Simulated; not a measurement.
# AlPN (doublet): PBE, BLYP, r2SCAN, B97M-V, PBE0, B3LYP, wB97M-V over vertical spin and charge gaps, def2-QZVPP

Aim: run AlPN (doublet) with these functionals over vertical spin and charge gaps, and hold them against the top wave-function level at the same points.

The runs use an electronic-structure code, Gaussian basis; def2-QZVPP, all electrons in the functionals.

The runs, in order: PBE, BLYP, r2SCAN, B97M-V, PBE0, B3LYP, wB97M-V, at charge 0, doublet; charge 0, quartet; charge 1, singlet; charge 1, triplet.

2 further runs of the same task are left out: 2 set aside as unsound or not needed.

## Step 1: The geometry

The geometry is a PBE0/def2-TZVP stationary point (not a proven minimum).

3 atoms, charge 0, spin multiplicity 2.

Atoms are counted from 1 here; the program's logs count them from 0.

Bond lengths: Al1–N3 1.822 Å, P2–N3 1.528 Å. Angles: Al1–N3–P2 180.0°.

No dispersion term is added; B97M-V, wB97M-V hold VV10 nonlocal correlation. B3LYP takes the VWN-RPA correlation.

The geometry shown and the zero of energy belong to the point charge 0, doublet. The yardstick, UCCSD(T), and other wave-function levels (R restricted, U unrestricted, valence and pair active spaces) come from earlier runs.

## Step 2: PBE, charge 0, doublet

in.yaml

```yaml
crystal:
  periodic: [false, false, false]
  atoms:
    - {symbol: Al, position_ang: [0.000000, 0.000000, 1.723793]}
    - {symbol: P, position_ang: [0.000000, 0.000000, -1.626028]}
    - {symbol: N, position_ang: [0.000000, 0.000000, -0.097765]}
basis:
  gaussian: {orbitals: "def2-QZVPP.json"}
magnetization: {spin_polarized: true, initial_magnetization: 1}
hamiltonian: {xc: {name: PBE}}
output: {orbitals: {seedname: orbitals}}
```

The run is started by

```
$ dft run in.yaml --threads 1 --pin off --events-out ev --progress --plain --max-ram 2393MiB
```

The log of the run, cut to the lines that bear on the results:

```text
Functional definition: PBE
  name "PBE"
  cite "Perdew, Burke & Ernzerhof, Phys. Rev. Lett. 77, 3865 (1996) doi:10.1103/PhysRevLett.77.3865"
  parent pbe
[...]
859 factors; their error is unknown
[...]
mean field -17366.81710433 eV, -638.2187569328 hartree, gradient 1.5e-5 eV, S^2 0.753873; 10 other end points of the search recorded, 0 dependent functions left out
reference -17366.81714070 eV, -638.2187582693 hartree; 18, 17 occupied and 179, 180 virtual orbitals, 859 factors
Total energy: -17366.81714070 eV, -638.2187582693 hartree
```

Wall time 35 s (1 thread of Arm Neoverse V1, shared host); peak memory 0.47 GiB.

From the report: ⟨S²⟩ of the determinant 0.754 (pure doublet: 0.75).

## Step 3: PBE, charge 0, quartet

in.yaml: that of step 2 with these lines changed.

```diff
@@ -8,3 +8,3 @@
   gaussian: {orbitals: "def2-QZVPP.json"}
-magnetization: {spin_polarized: true, initial_magnetization: 1}
+magnetization: {spin_polarized: true, initial_magnetization: 3}
 hamiltonian: {xc: {name: PBE}}
```

The command is unchanged.

The log of the run, cut to the lines that bear on the results:

```text
Functional definition: PBE
  name "PBE"
  cite "Perdew, Burke & Ernzerhof, Phys. Rev. Lett. 77, 3865 (1996) doi:10.1103/PhysRevLett.77.3865"
  parent pbe
[...]
859 factors; their error is unknown
[...]
mean field -17365.11584054 eV, -638.1562366417 hartree, gradient 7.7e-6 eV, S^2 3.763883; 5 other end points of the search recorded, 0 dependent functions left out
reference -17365.11588404 eV, -638.1562382401 hartree; 19, 16 occupied and 178, 181 virtual orbitals, 859 factors
Total energy: -17365.11588404 eV, -638.1562382401 hartree
```

Run time: 25 s. Hardware: 1 thread of Arm Neoverse V1, shared host; peak memory 0.43 GiB.

From the report: ⟨S²⟩ of the determinant 3.764 (pure quartet: 3.75).

From charge 0, doublet: +1.701 eV.

## Step 4: PBE, charge 1, singlet

in.yaml: that of step 3 with these lines changed.

```diff
@@ -8,3 +8,4 @@
   gaussian: {orbitals: "def2-QZVPP.json"}
-magnetization: {spin_polarized: true, initial_magnetization: 3}
+total_charge: 1
+magnetization: {spin_polarized: true, initial_magnetization: 0}
 hamiltonian: {xc: {name: PBE}}
```

Launched as before.

The log of the run, cut to the lines that bear on the results:

```text
Functional definition: PBE
  name "PBE"
  cite "Perdew, Burke & Ernzerhof, Phys. Rev. Lett. 77, 3865 (1996) doi:10.1103/PhysRevLett.77.3865"
  parent pbe
[...]
859 factors; their error is unknown
[...]
mean field -17359.68841189 eV, -637.9567823174 hartree, gradient 9.9e-6 eV, S^2 0.049527; 17 other end points of the search recorded, 0 dependent functions left out
reference -17359.68844964 eV, -637.9567837049 hartree; 17, 17 occupied and 180, 180 virtual orbitals, 859 factors
Total energy: -17359.68844964 eV, -637.9567837049 hartree
```

Run time: 71 s. Hardware: 1 thread of Arm Neoverse V1, shared host; peak memory 0.52 GiB.

From the report: ⟨S²⟩ of the determinant 0.050 (pure singlet: 0.00).

From charge 0, doublet: +7.129 eV.

## Step 5: PBE, charge 1, triplet

in.yaml: that of step 4 with these lines changed.

```diff
@@ -9,3 +9,3 @@
 total_charge: 1
-magnetization: {spin_polarized: true, initial_magnetization: 0}
+magnetization: {spin_polarized: true, initial_magnetization: 2}
 hamiltonian: {xc: {name: PBE}}
```

The command is unchanged.

The log of the run, cut to the lines that bear on the results:

```text
Functional definition: PBE
  name "PBE"
  cite "Perdew, Burke & Ernzerhof, Phys. Rev. Lett. 77, 3865 (1996) doi:10.1103/PhysRevLett.77.3865"
  parent pbe
[...]
859 factors; their error is unknown
[...]
mean field -17358.48538081 eV, -637.9125717409 hartree, gradient 8.9e-5 eV, S^2 2.006260; 9 other end points of the search recorded, 0 dependent functions left out
reference -17358.48542660 eV, -637.9125734235 hartree; 18, 16 occupied and 179, 181 virtual orbitals, 859 factors
Total energy: -17358.48542660 eV, -637.9125734235 hartree
```

It took 48 s on 1 thread of Arm Neoverse V1, shared host; peak memory 0.47 GiB.

From the report: ⟨S²⟩ of the determinant 2.006 (pure triplet: 2.00).

From charge 0, doublet: +8.332 eV.

## Step 6: BLYP, charge 0, doublet

in.yaml: that of step 5 with these lines changed.

```diff
@@ -8,5 +8,3 @@
   gaussian: {orbitals: "def2-QZVPP.json"}
-total_charge: 1
-magnetization: {spin_polarized: true, initial_magnetization: 2}
-hamiltonian: {xc: {name: PBE}}
-output: {orbitals: {seedname: orbitals}}
+magnetization: {spin_polarized: true, initial_magnetization: 1}
+hamiltonian: {xc: {name: BLYP}}
```

Same command.

The log of the run, cut to the lines that bear on the results:

```text
Functional definition: BLYP
  name "BLYP"
  cite "Becke, Phys. Rev. A 38, 3098 (1988) doi:10.1103/PhysRevA.38.3098"
  cite "Lee, Yang & Parr, Phys. Rev. B 37, 785 (1988) doi:10.1103/PhysRevB.37.785"
[...]
859 factors; their error is unknown
[...]
mean field -17376.71057619 eV, -638.5823353175 hartree, gradient 1.5e-5 eV, S^2 0.752950; 9 other end points of the search recorded, 0 dependent functions left out
reference -17376.71084323 eV, -638.5823451310 hartree; 18, 17 occupied and 179, 180 virtual orbitals, 859 factors
Total energy: -17376.71084323 eV, -638.5823451310 hartree
```

Wall time 39 s (1 thread of Arm Neoverse V1, shared host); peak memory 0.46 GiB.

From the report: ⟨S²⟩ of the determinant 0.753 (pure doublet: 0.75).

## Step 7: BLYP, charge 0, quartet

in.yaml: that of step 6 with these lines changed.

```diff
@@ -8,3 +8,3 @@
   gaussian: {orbitals: "def2-QZVPP.json"}
-magnetization: {spin_polarized: true, initial_magnetization: 1}
+magnetization: {spin_polarized: true, initial_magnetization: 3}
 hamiltonian: {xc: {name: BLYP}}
```

The command is unchanged.

The log of the run, cut to the lines that bear on the results:

```text
Functional definition: BLYP
  name "BLYP"
  cite "Becke, Phys. Rev. A 38, 3098 (1988) doi:10.1103/PhysRevA.38.3098"
  cite "Lee, Yang & Parr, Phys. Rev. B 37, 785 (1988) doi:10.1103/PhysRevB.37.785"
[...]
859 factors; their error is unknown
[...]
mean field -17374.76384200 eV, -638.5107941557 hartree, gradient 4.4e-5 eV, S^2 3.759000; 5 other end points of the search recorded, 0 dependent functions left out
reference -17374.76412276 eV, -638.5108044733 hartree; 19, 16 occupied and 178, 181 virtual orbitals, 859 factors
Total energy: -17374.76412276 eV, -638.5108044733 hartree
```

Run time: 25 s. Hardware: 1 thread of Arm Neoverse V1, shared host; peak memory 0.43 GiB.

From the report: ⟨S²⟩ of the determinant 3.759 (pure quartet: 3.75).

From charge 0, doublet: +1.947 eV.

## Step 8: BLYP, charge 1, singlet

in.yaml: that of step 7 with these lines changed.

```diff
@@ -8,3 +8,4 @@
   gaussian: {orbitals: "def2-QZVPP.json"}
-magnetization: {spin_polarized: true, initial_magnetization: 3}
+total_charge: 1
+magnetization: {spin_polarized: true, initial_magnetization: 0}
 hamiltonian: {xc: {name: BLYP}}
```

Same command.

The log of the run, cut to the lines that bear on the results:

```text
Functional definition: BLYP
  name "BLYP"
  cite "Becke, Phys. Rev. A 38, 3098 (1988) doi:10.1103/PhysRevA.38.3098"
  cite "Lee, Yang & Parr, Phys. Rev. B 37, 785 (1988) doi:10.1103/PhysRevB.37.785"
[...]
859 factors; their error is unknown
[...]
mean field -17369.78036893 eV, -638.3276548981 hartree, gradient 3.8e-6 eV, S^2 0.005546; 19 other end points of the search recorded, 0 dependent functions left out
reference -17369.78064609 eV, -638.3276650836 hartree; 17, 17 occupied and 180, 180 virtual orbitals, 859 factors
Total energy: -17369.78064609 eV, -638.3276650836 hartree
```

Run time: 88 s. Hardware: 1 thread of Arm Neoverse V1, shared host; peak memory 0.52 GiB.

From the report: ⟨S²⟩ of the determinant 0.006 (pure singlet: 0.00).

From charge 0, doublet: +6.930 eV.

## Step 9: BLYP, charge 1, triplet

in.yaml: that of step 8 with these lines changed.

```diff
@@ -9,3 +9,3 @@
 total_charge: 1
-magnetization: {spin_polarized: true, initial_magnetization: 0}
+magnetization: {spin_polarized: true, initial_magnetization: 2}
 hamiltonian: {xc: {name: BLYP}}
```

Launched as before.

The log of the run, cut to the lines that bear on the results:

```text
Functional definition: BLYP
  name "BLYP"
  cite "Becke, Phys. Rev. A 38, 3098 (1988) doi:10.1103/PhysRevA.38.3098"
  cite "Lee, Yang & Parr, Phys. Rev. B 37, 785 (1988) doi:10.1103/PhysRevB.37.785"
[...]
859 factors; their error is unknown
[...]
mean field -17368.40419135 eV, -638.2770813050 hartree, gradient 8.1e-5 eV, S^2 2.004477; 7 other end points of the search recorded, 0 dependent functions left out
reference -17368.40448260 eV, -638.2770920081 hartree; 18, 16 occupied and 179, 181 virtual orbitals, 859 factors
Total energy: -17368.40448260 eV, -638.2770920081 hartree
```

Wall time 59 s (1 thread of Arm Neoverse V1, shared host); peak memory 0.51 GiB.

From the report: ⟨S²⟩ of the determinant 2.004 (pure triplet: 2.00).

From charge 0, doublet: +8.306 eV.

## Step 10: r2SCAN, charge 0, doublet

in.yaml: that of step 9 with these lines changed.

```diff
@@ -8,4 +8,3 @@
   gaussian: {orbitals: "def2-QZVPP.json"}
-total_charge: 1
-magnetization: {spin_polarized: true, initial_magnetization: 2}
-hamiltonian: {xc: {name: BLYP}}
+magnetization: {spin_polarized: true, initial_magnetization: 1}
+hamiltonian: {xc: {name: r2SCAN}}
```

Launched as before.

The log of the run, cut to the lines that bear on the results:

```text
Functional definition: r2SCAN
  name "r2SCAN"
  cite "Furness, Kaplan, Ning, Perdew & Sun, J. Phys. Chem. Lett. 11, 8208 (2020) doi:10.1021/acs.jpclett.0c02405"
  cite "Furness, Kaplan, Ning, Perdew & Sun, J. Phys. Chem. Lett. 11, 9248 (2020) doi:10.1021/acs.jpclett.0c03077"
  parent r2scan
[...]
859 factors; their error is unknown
[...]
mean field -17373.94255311 eV, -638.4806123455 hartree, gradient 2.4e-5 eV, S^2 0.757965; 6 other end points of the search recorded, 0 dependent functions left out
reference -17373.94257035 eV, -638.4806129791 hartree; 18, 17 occupied and 179, 180 virtual orbitals, 859 factors
Total energy: -17373.94257035 eV, -638.4806129791 hartree
```

Wall time 52 s (1 thread of Arm Neoverse V1, shared host); peak memory 0.45 GiB.

From the report: ⟨S²⟩ of the determinant 0.758 (pure doublet: 0.75).

## Step 11: r2SCAN, charge 0, quartet

in.yaml: that of step 10 with these lines changed.

```diff
@@ -8,3 +8,3 @@
   gaussian: {orbitals: "def2-QZVPP.json"}
-magnetization: {spin_polarized: true, initial_magnetization: 1}
+magnetization: {spin_polarized: true, initial_magnetization: 3}
 hamiltonian: {xc: {name: r2SCAN}}
```

Same command.

The log of the run, cut to the lines that bear on the results:

```text
Functional definition: r2SCAN
  name "r2SCAN"
  cite "Furness, Kaplan, Ning, Perdew & Sun, J. Phys. Chem. Lett. 11, 8208 (2020) doi:10.1021/acs.jpclett.0c02405"
  cite "Furness, Kaplan, Ning, Perdew & Sun, J. Phys. Chem. Lett. 11, 9248 (2020) doi:10.1021/acs.jpclett.0c03077"
  parent r2scan
[...]
859 factors; their error is unknown
[...]
mean field -17372.45380777 eV, -638.4259019636 hartree, gradient 4.2e-5 eV, S^2 3.781554; 4 other end points of the search recorded, 0 dependent functions left out
reference -17372.45382866 eV, -638.4259027311 hartree; 19, 16 occupied and 178, 181 virtual orbitals, 859 factors
Total energy: -17372.45382866 eV, -638.4259027311 hartree
```

Run time: 42 s. Hardware: 1 thread of Arm Neoverse V1, shared host; peak memory 0.45 GiB.

From the report: ⟨S²⟩ of the determinant 3.782 (pure quartet: 3.75).

From charge 0, doublet: +1.489 eV.

## Step 12: r2SCAN, charge 1, singlet

in.yaml: that of step 11 with these lines changed.

```diff
@@ -8,3 +8,4 @@
   gaussian: {orbitals: "def2-QZVPP.json"}
-magnetization: {spin_polarized: true, initial_magnetization: 3}
+total_charge: 1
+magnetization: {spin_polarized: true, initial_magnetization: 0}
 hamiltonian: {xc: {name: r2SCAN}}
```

The command is unchanged.

The log of the run, cut to the lines that bear on the results:

```text
Functional definition: r2SCAN
  name "r2SCAN"
  cite "Furness, Kaplan, Ning, Perdew & Sun, J. Phys. Chem. Lett. 11, 8208 (2020) doi:10.1021/acs.jpclett.0c02405"
  cite "Furness, Kaplan, Ning, Perdew & Sun, J. Phys. Chem. Lett. 11, 9248 (2020) doi:10.1021/acs.jpclett.0c03077"
  parent r2scan
[...]
859 factors; their error is unknown
[...]
mean field -17366.66825727 eV, -638.2132869042 hartree, gradient 2.2e-5 eV, S^2 0.129817; 17 other end points of the search recorded, 0 dependent functions left out
reference -17366.66827451 eV, -638.2132875379 hartree; 17, 17 occupied and 180, 180 virtual orbitals, 859 factors
Total energy: -17366.66827451 eV, -638.2132875379 hartree
```

Wall time 2.4 min (1 thread of Arm Neoverse V1, shared host); peak memory 0.59 GiB.

From the report: ⟨S²⟩ of the determinant 0.130 (pure singlet: 0.00).

From charge 0, doublet: +7.274 eV.

## Step 13: r2SCAN, charge 1, triplet

in.yaml: that of step 12 with these lines changed.

```diff
@@ -9,3 +9,3 @@
 total_charge: 1
-magnetization: {spin_polarized: true, initial_magnetization: 0}
+magnetization: {spin_polarized: true, initial_magnetization: 2}
 hamiltonian: {xc: {name: r2SCAN}}
```

Launched as before.

The log of the run, cut to the lines that bear on the results:

```text
Functional definition: r2SCAN
  name "r2SCAN"
  cite "Furness, Kaplan, Ning, Perdew & Sun, J. Phys. Chem. Lett. 11, 8208 (2020) doi:10.1021/acs.jpclett.0c02405"
  cite "Furness, Kaplan, Ning, Perdew & Sun, J. Phys. Chem. Lett. 11, 9248 (2020) doi:10.1021/acs.jpclett.0c03077"
  parent r2scan
[...]
859 factors; their error is unknown
[...]
mean field -17365.75437231 eV, -638.1797022512 hartree, gradient 7.8e-5 eV, S^2 2.013863; 5 other end points of the search recorded, 0 dependent functions left out
reference -17365.75438947 eV, -638.1797028818 hartree; 18, 16 occupied and 179, 181 virtual orbitals, 859 factors
Total energy: -17365.75438947 eV, -638.1797028818 hartree
```

It took 52 s on 1 thread of Arm Neoverse V1, shared host; peak memory 0.45 GiB.

From the report: ⟨S²⟩ of the determinant 2.014 (pure triplet: 2.00).

From charge 0, doublet: +8.188 eV.

## Step 14: B97M-V, charge 0, doublet

in.yaml: that of step 13 with these lines changed.

```diff
@@ -8,4 +8,3 @@
   gaussian: {orbitals: "def2-QZVPP.json"}
-total_charge: 1
-magnetization: {spin_polarized: true, initial_magnetization: 2}
-hamiltonian: {xc: {name: r2SCAN}}
+magnetization: {spin_polarized: true, initial_magnetization: 1}
+hamiltonian: {xc: {name: B97M-V}}
```

Same command.

The log of the run, cut to the lines that bear on the results:

```text
Functional definition: B97M-V
  name "B97M-V"
  cite "Mardirossian & Head-Gordon, J. Chem. Phys. 142, 074111 (2015) doi:10.1063/1.4907719"
  cite "Becke, J. Chem. Phys. 107, 8554 (1997) doi:10.1063/1.475007"
  cite "Vydrov & Van Voorhis, J. Chem. Phys. 133, 244103 (2010) doi:10.1063/1.3521275"
  # Of w^i u^j: cxij and so on, Table III.
[...]
  gx(w, u) = cx00 + cx01*u + cx02*u^2 + (cx10 + cx11*u)*w
[...]
  gos(w, u) = cos00 + cos01*u + cos03*u^3 + cos10*w + cos32*w^3*u^2
[...]
      + integral(e_c_pw_mod_opposite_spin*gos(b97_w_opposite, b97_u_opposite)) + vv10(b, c)
859 factors; their error is unknown
[...]
mean field -17371.95038086 eV, -638.4074013656 hartree, gradient 1.6e-5 eV, S^2 0.754540; 4 other end points of the search recorded, 0 dependent functions left out
reference -17371.95043426 eV, -638.4074033282 hartree; 18, 17 occupied and 179, 180 virtual orbitals, 859 factors
Total energy: -17371.95043426 eV, -638.4074033282 hartree
```

Wall time 64 s (1 thread of Arm Neoverse V1, shared host); peak memory 0.52 GiB.

From the report: ⟨S²⟩ of the determinant 0.755 (pure doublet: 0.75).

## Step 15: B97M-V, charge 0, quartet

in.yaml: that of step 14 with these lines changed.

```diff
@@ -8,3 +8,3 @@
   gaussian: {orbitals: "def2-QZVPP.json"}
-magnetization: {spin_polarized: true, initial_magnetization: 1}
+magnetization: {spin_polarized: true, initial_magnetization: 3}
 hamiltonian: {xc: {name: B97M-V}}
```

Launched as before.

The log of the run, cut to the lines that bear on the results:

```text
Functional definition: B97M-V
  name "B97M-V"
  cite "Mardirossian & Head-Gordon, J. Chem. Phys. 142, 074111 (2015) doi:10.1063/1.4907719"
  cite "Becke, J. Chem. Phys. 107, 8554 (1997) doi:10.1063/1.475007"
  cite "Vydrov & Van Voorhis, J. Chem. Phys. 133, 244103 (2010) doi:10.1063/1.3521275"
  # Of w^i u^j: cxij and so on, Table III.
[...]
  gx(w, u) = cx00 + cx01*u + cx02*u^2 + (cx10 + cx11*u)*w
[...]
  gos(w, u) = cos00 + cos01*u + cos03*u^3 + cos10*w + cos32*w^3*u^2
[...]
      + integral(e_c_pw_mod_opposite_spin*gos(b97_w_opposite, b97_u_opposite)) + vv10(b, c)
859 factors; their error is unknown
[...]
mean field -17370.04767884 eV, -638.3374783563 hartree, gradient 2.3e-5 eV, S^2 3.766721; 7 other end points of the search recorded, 0 dependent functions left out
reference -17370.04773835 eV, -638.3374805430 hartree; 19, 16 occupied and 178, 181 virtual orbitals, 859 factors
Total energy: -17370.04773835 eV, -638.3374805430 hartree
```

It took 82 s on 1 thread of Arm Neoverse V1, shared host; peak memory 0.56 GiB.

From the report: ⟨S²⟩ of the determinant 3.767 (pure quartet: 3.75).

From charge 0, doublet: +1.903 eV.

## Step 16: B97M-V, charge 1, singlet

in.yaml: that of step 15 with these lines changed.

```diff
@@ -8,3 +8,4 @@
   gaussian: {orbitals: "def2-QZVPP.json"}
-magnetization: {spin_polarized: true, initial_magnetization: 3}
+total_charge: 1
+magnetization: {spin_polarized: true, initial_magnetization: 0}
 hamiltonian: {xc: {name: B97M-V}}
```

Same command.

The log of the run, cut to the lines that bear on the results:

```text
Functional definition: B97M-V
  name "B97M-V"
  cite "Mardirossian & Head-Gordon, J. Chem. Phys. 142, 074111 (2015) doi:10.1063/1.4907719"
  cite "Becke, J. Chem. Phys. 107, 8554 (1997) doi:10.1063/1.475007"
  cite "Vydrov & Van Voorhis, J. Chem. Phys. 133, 244103 (2010) doi:10.1063/1.3521275"
  # Of w^i u^j: cxij and so on, Table III.
[...]
  gx(w, u) = cx00 + cx01*u + cx02*u^2 + (cx10 + cx11*u)*w
[...]
  gos(w, u) = cos00 + cos01*u + cos03*u^3 + cos10*w + cos32*w^3*u^2
[...]
      + integral(e_c_pw_mod_opposite_spin*gos(b97_w_opposite, b97_u_opposite)) + vv10(b, c)
859 factors; their error is unknown
[...]
mean field -17364.83201062 eV, -638.1458060844 hartree, gradient 5.9e-6 eV, S^2 0.000000; 11 other end points of the search recorded, 0 dependent functions left out
reference -17364.83206621 eV, -638.1458081273 hartree; 17, 17 occupied and 180, 180 virtual orbitals, 859 factors
Total energy: -17364.83206621 eV, -638.1458081273 hartree
```

It took 2.6 min on 1 thread of Arm Neoverse V1, shared host; peak memory 0.66 GiB.

From the report: ⟨S²⟩ of the determinant 0.000 (pure singlet: 0.00).

From charge 0, doublet: +7.118 eV.

## Step 17: B97M-V, charge 1, triplet

in.yaml: that of step 16 with these lines changed.

```diff
@@ -9,3 +9,3 @@
 total_charge: 1
-magnetization: {spin_polarized: true, initial_magnetization: 0}
+magnetization: {spin_polarized: true, initial_magnetization: 2}
 hamiltonian: {xc: {name: B97M-V}}
```

Same command.

The log of the run, cut to the lines that bear on the results:

```text
Functional definition: B97M-V
  name "B97M-V"
  cite "Mardirossian & Head-Gordon, J. Chem. Phys. 142, 074111 (2015) doi:10.1063/1.4907719"
  cite "Becke, J. Chem. Phys. 107, 8554 (1997) doi:10.1063/1.475007"
  cite "Vydrov & Van Voorhis, J. Chem. Phys. 133, 244103 (2010) doi:10.1063/1.3521275"
  # Of w^i u^j: cxij and so on, Table III.
[...]
  gx(w, u) = cx00 + cx01*u + cx02*u^2 + (cx10 + cx11*u)*w
[...]
  gos(w, u) = cos00 + cos01*u + cos03*u^3 + cos10*w + cos32*w^3*u^2
[...]
      + integral(e_c_pw_mod_opposite_spin*gos(b97_w_opposite, b97_u_opposite)) + vv10(b, c)
859 factors; their error is unknown
[...]
mean field -17363.51330863 eV, -638.0973446801 hartree, gradient 4.4e-5 eV, S^2 2.006428; 7 other end points of the search recorded, 0 dependent functions left out
reference -17363.51337506 eV, -638.0973471215 hartree; 18, 16 occupied and 179, 181 virtual orbitals, 859 factors
Total energy: -17363.51337506 eV, -638.0973471215 hartree
```

Run time: 1.8 min. Hardware: 1 thread of Arm Neoverse V1, shared host; peak memory 0.6 GiB.

From the report: ⟨S²⟩ of the determinant 2.006 (pure triplet: 2.00).

From charge 0, doublet: +8.437 eV.

(Part 1 of 2 ends here.)
